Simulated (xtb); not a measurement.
# One shape, several levels: C2H4 (ethylene)

We compute a comparison of 3 runs (GFN2-xTB, GFN0-xTB, GFN1-xTB) of C2H4 (ethylene). 

The results are computed with xtb 6.7.1.

6 further runs of the same task are left out: 6 set aside as unsound or not needed.

**What is known from experiment.**

Ethylene is a planar molecule of D₂h symmetry, its two CH₂ groups joined by a σ and a π bond, and the spin–spin couplings map this framework. They were measured by ¹³C NMR on gaseous, doubly enriched ¹³C₂H₄ at room temperature and extrapolated to zero density. The one-bond couplings are ¹J(C,C) = 67.92 ± 0.02 Hz and ¹J(C,H) = 156.03 ± 0.02 Hz, and ²J(C,H) is −2.55 Hz [1]. Between protons the coupling is 2.53 Hz within a CH₂ group, 11.81 Hz cis and 19.18 Hz trans across the double bond, each ± 0.02 Hz [1]. The absolute shieldings of the isolated molecule, referenced to external liquid TMS, are 64.367 ± 0.003 ppm for ¹³C and 25.462 ± 0.002 ppm for ¹H [1].

The molecular symmetry divides the vibrations into infrared-active and infrared-inactive sets. Gas-phase fundamentals quoted from earlier work include the active modes ν₇ (CH₂ wag) at 949.3, ν₁₂ (CH₂ scissoring) at 1443.5, ν₁₁ (CH stretch) at 2988.7 and ν₉ (CH stretch) at 3105.5 cm⁻¹, and the inactive ν₈ at 943 and ν₃ (scissoring) at 1342 cm⁻¹ [4]. Anharmonicity is decisive for the CH stretches, whose harmonic wavenumbers lie higher by roughly 150 cm⁻¹.

Condensed surroundings move these bands unevenly. For ethylene held in a type I clathrate hydrate at 6 K, tentative assignments put ν₇ at 949.54, a component of ν₁₂ at 1434.79, ν₁₁ at 2974.33 and ν₉ at 3090.16 cm⁻¹ [4]. The wag is thus almost unmoved, while the CH stretches fall by 14–15 cm⁻¹. Bands tentatively given to ν₈ (937.25), ν₄ (1023.79), ν₆ (1222.66) and ν₃ (1338.13 cm⁻¹) also appear there [4], presumably because the water cage lowers the symmetry. Ethylene formed by adding hydrogen atoms to C₂H₂ ice at 10 K shows ν₇ at 956 and ν₁₂ at 1437 cm⁻¹ in reflection–absorption spectra [3]; the wag is here about 7 cm⁻¹ above its gas value.

Ethylene gas flowing in argon over activated carbon gave bands at 950, 1420, 2970 and 3129 cm⁻¹ [5]. The first agrees with ν₇. The others lie 19–24 cm⁻¹ from the nearest infrared-active gas-phase fundamentals listed here, possibly because they mark maxima of rotational envelopes, and are doubtful as band origins.

The π electrons give rise to the first strong absorption in the vacuum ultraviolet. At 1 mbar, ethylene gas shows a doublet with peaks at 172.8 and 174.1 nm [6], or 7.1–7.2 eV. The peaks stand on a continuum, and added argon shifts them to the red [6]. They fall where the π→3s Rydberg transition is known to begin, overlapping the broad π→π* band, so neither is a vertical π→π* energy.

Although it has no dipole moment, the neutral molecule binds a positron: resonant annihilation in low-pressure gas gives a binding energy of 20 ± 10 meV, the wide error bar reflecting additional uncertainties in the measurement [2].

Sources

[1] "Gas-Phase Studies of NMR Shielding and Indirect Spin–Spin Coupling in 13C-Enriched Ethane and Ethylene" (2024, doi:10.3390/molecules29184460)
[2] "Effect of chlorination on positron binding to hydrocarbons: experiment and theory" (2021, arXiv:2104.05338)
[3] "Formation of complex molecules in translucent clouds: Acetaldehyde, vinyl alcohol, ketene, and ethanol via nonenergetic processing of C2H2 ice" (2020, arXiv:2002.06971)
[4] "Infrared spectroscopy of clathrate hydrates for planetary science: the ethylene case" (2021, arXiv:2104.07107)
[5] "Ethylene Elimination Using Activated Carbons Obtained from Baru (Dipteryx alata vog.) Waste and Impregnated with Copper Oxide" (2024, doi:10.3390/molecules29122717)
[6] "Absorption spectroscopy of xenon and ethylene-noble gas mixtures at high pressure: Towards Bose-Einstein condensation of vacuum ultraviolet photons" (2016, arXiv:1608.00502)

This is context; the session makes no direct comparison.

## Step 1: The structure to begin with

C2H4: 6 atoms, total charge 0, spin state singlet. As SMILES, `C=C`. The C2–H5 distance was set to 1.401 Å, away from the relaxed value.

Bond lengths: C1–C2 1.316 Å, C1–H3 1.078 Å, C1–H4 1.078 Å, C2–H6 1.078 Å. Angles: C1–C2–H6 122.0°, C2–C1–H3 122.0°, C2–C1–H4 122.0°, H3–C1–H4 116.0°. A long bond or contact: C2–H5 1.401 Å.

## Step 2: Energy and gradient at GFN2-xTB (run 1)

Contents of coord:

```
$coord angs
    -0.0521060    -0.8685230     0.0806380  C
     0.1214240     0.4049870     0.3650180  C
     0.0659540    -1.6407430     0.8232580  H
    -0.3214660    -1.2015830    -0.9083720  H
    -0.0292500     1.4090800    -0.6006200  H
     0.3893140     0.7381170     1.3543780  H
$end
```

The run is started by

```sh
$ xtb coord --grad --json --chrg 0 --uhf 0 > coord.out 2> xtb.err
```

Output:

```text
* xtb version 6.7.1
[...]
          :  # basis functions                  12          :
[...]
          :  # electrons                        12          :
[...]
          :  Hamiltonian                  GFN2-xTB          :
[...]
          :  net charge                          0          :
          :  unpaired electrons                  0          :
[...]
   *** convergence criteria satisfied after 9 iterations ***
[...]
         ::                     SUMMARY                     ::
         :::::::::::::::::::::::::::::::::::::::::::::::::::::
         :: total energy              -6.236426474366 Eh    ::
         :: gradient norm              0.106485899074 Eh/a0 ::
         :: HOMO-LUMO gap              5.679719272461 eV    ::
         ::.................................................::
         :: SCC energy                -6.346867750553 Eh    ::
         :: -> isotropic ES            0.000914358721 Eh    ::
         :: -> anisotropic ES          0.002472569967 Eh    ::
         :: -> anisotropic XC          0.009477327964 Eh    ::
         :: -> dispersion             -0.001531569986 Eh    ::
         :: repulsion energy           0.110441276187 Eh    ::
         :: add. restraining           0.000000000000 Eh    ::
         :: total charge              -0.000000000000 e     ::
         :::::::::::::::::::::::::::::::::::::::::::::::::::::
[...]
         6        2.0000           -0.4175760             -11.3628 (HOMO)
         7                         -0.2088502              -5.6831 (LUMO)
[...]
          | TOTAL ENERGY               -6.236426474366 Eh   |
          | GRADIENT NORM               0.106485899074 Eh/α |
          | HOMO-LUMO GAP               5.679719272461 eV   |
           -------------------------------------------------
[...]
```

Standard error:

```text
normal termination of xtb
```

It took 0.082 s on 1 thread of AMD EPYC 7R43 (Zen 3), shared host.

## Step 3: Energy and forces at GFN0-xTB (run 2)

Contents of .CHRG:

```
0
```

Contents of .UHF:

```
0
```

Contents of in.coord:

```
$coord angs
    -0.0521060    -0.8685230     0.0806380  C
     0.1214240     0.4049870     0.3650180  C
     0.0659540    -1.6407430     0.8232580  H
    -0.3214660    -1.2015830    -0.9083720  H
    -0.0292500     1.4090800    -0.6006200  H
     0.3893140     0.7381170     1.3543780  H
$end
```

The run is started by

```sh
$ xtb in.coord --gfn 0 --grad --parallel 1 > out.txt
```

Output:

```text
* xtb version 6.7.1
[...]
          :  # basis functions                  16          :
[...]
          :  # electrons                        12          :
[...]
 Zeroth order Hamiltonian       ...        0 min,  0.000 sec ( 11.904%)
[...]
         ::                     SUMMARY                     ::
         :::::::::::::::::::::::::::::::::::::::::::::::::::::
         :: total energy              -6.393611505937 Eh    ::
         :: gradient norm              0.092462177116 Eh/a0 ::
         :: HOMO-LUMO gap              5.286138809538 eV    ::
         ::.................................................::
         :: H0 energy                 -6.495004508457 Eh    ::
         :: repulsion energy           0.115634405793 Eh    ::
         :: electrostat energy        -0.013558561809 Eh    ::
         :: -> Gsolv                   0.000000000000 Eh    ::
         ::    -> Gsasa                0.000000000000 Eh    ::
         ::    -> Gshift               0.000000000000 Eh    ::
         :: dispersion energy         -0.000682841464 Eh    ::
         :: short-range corr.          0.000000000000 Eh    ::
         :: add. restraining           0.000000000000 Eh    ::
         :: total charge              -0.000000000000 e     ::
         :::::::::::::::::::::::::::::::::::::::::::::::::::::
[...]
         6        2.0000           -0.4485710             -12.2062 (HOMO)
         7                         -0.2543090              -6.9201 (LUMO)
[...]
          | TOTAL ENERGY               -6.393611505937 Eh   |
          | GRADIENT NORM               0.092462177116 Eh/α |
          | HOMO-LUMO GAP               5.286138809538 eV   |
           -------------------------------------------------
[...]
```

Standard error:

```text
normal termination of xtb
```

Wall time 0.09 s (1 thread of AMD EPYC 7R43 (Zen 3), shared host).

## Step 4: Energy and forces at GFN1-xTB (run 3)

Contents of detailed.inp:

```
$chrg 0
$spin 0
$end
```

Contents of mol.xyz:

```xyz
6
C2H4
C     -0.05210600    -0.86852300     0.08063800
C      0.12142400     0.40498700     0.36501800
H      0.06595400    -1.64074300     0.82325800
H     -0.32146600    -1.20158300    -0.90837200
H     -0.02925000     1.40908000    -0.60062000
H      0.38931400     0.73811700     1.35437800
```

The run is started by

```sh
$ xtb mol.xyz -I detailed.inp --grad --gfn 1 | tee run.log
```

Output:

```text
* xtb version 6.7.1
[...]
          :  # basis functions                  16          :
[...]
          :  # electrons                        12          :
[...]
          :  Hamiltonian                  GFN1-xTB          :
[...]
          :  net charge                          0          :
          :  unpaired electrons                  0          :
[...]
   *** convergence criteria satisfied after 9 iterations ***
[...]
         ::                     SUMMARY                     ::
         :::::::::::::::::::::::::::::::::::::::::::::::::::::
         :: total energy              -6.305633257403 Eh    ::
         :: gradient norm              0.122533160823 Eh/a0 ::
         :: HOMO-LUMO gap              5.673111943898 eV    ::
         ::.................................................::
         :: SCC energy                -6.412223449096 Eh    ::
         :: -> electrostatic           0.000196394441 Eh    ::
         :: repulsion energy           0.107553166453 Eh    ::
         :: dispersion energy         -0.000962974760 Eh    ::
         :: halogen bond corr.         0.000000000000 Eh    ::
         :: add. restraining           0.000000000000 Eh    ::
         :: total charge              -0.000000000000 e     ::
         :::::::::::::::::::::::::::::::::::::::::::::::::::::
[...]
         6        2.0000           -0.4518117             -12.2944 (HOMO)
         7                         -0.2433287              -6.6213 (LUMO)
[...]
          | TOTAL ENERGY               -6.305633257403 Eh   |
          | GRADIENT NORM               0.122533160823 Eh/α |
          | HOMO-LUMO GAP               5.673111943898 eV   |
           -------------------------------------------------
[...]
```

Standard error:

```text
normal termination of xtb
```

It took 0.081 s on 1 thread of AMD EPYC 7R43 (Zen 3), shared host.

## Step 5: Overview of the runs

```csv
run,level,energy (Eh),dipole moment (D),HOMO energy (eV),LUMO energy (eV),wall time
1,GFN2-xTB,-6.236426,0.40,-11.36,-5.68,0.082 s
2,GFN0-xTB,-6.393612,0.72,-12.21,-6.92,0.09 s
3,GFN1-xTB,-6.305633,0.25,-12.29,-6.62,0.081 s
```

## Step 6: Results

| quantity | value |
| --- | --- |
| run 3: total energy | -6.30563 Eh |
| run 3: dipole moment | 0.25 D |
| run 3: HOMO energy | -12.29 eV |
| run 3: LUMO energy | -6.62 eV |
| run 3: HOMO–LUMO gap | 5.67 eV |
| run 3: dispersion energy | -2.53 kJ/mol |
| run 3: largest force on an atom | 4.742 eV/Å |

What this shows: The dipole moment (its size) runs from 0.25 D (GFN1-xTB) to 0.72 D (GFN0-xTB). The HOMO–LUMO gap runs from 5.29 eV (GFN0-xTB) to 5.68 eV (GFN2-xTB). Force-field and semi-empirical energies have zeros of their own, so their totals don't compare. All runs together took 0.25 s, the longest 0.09 s.
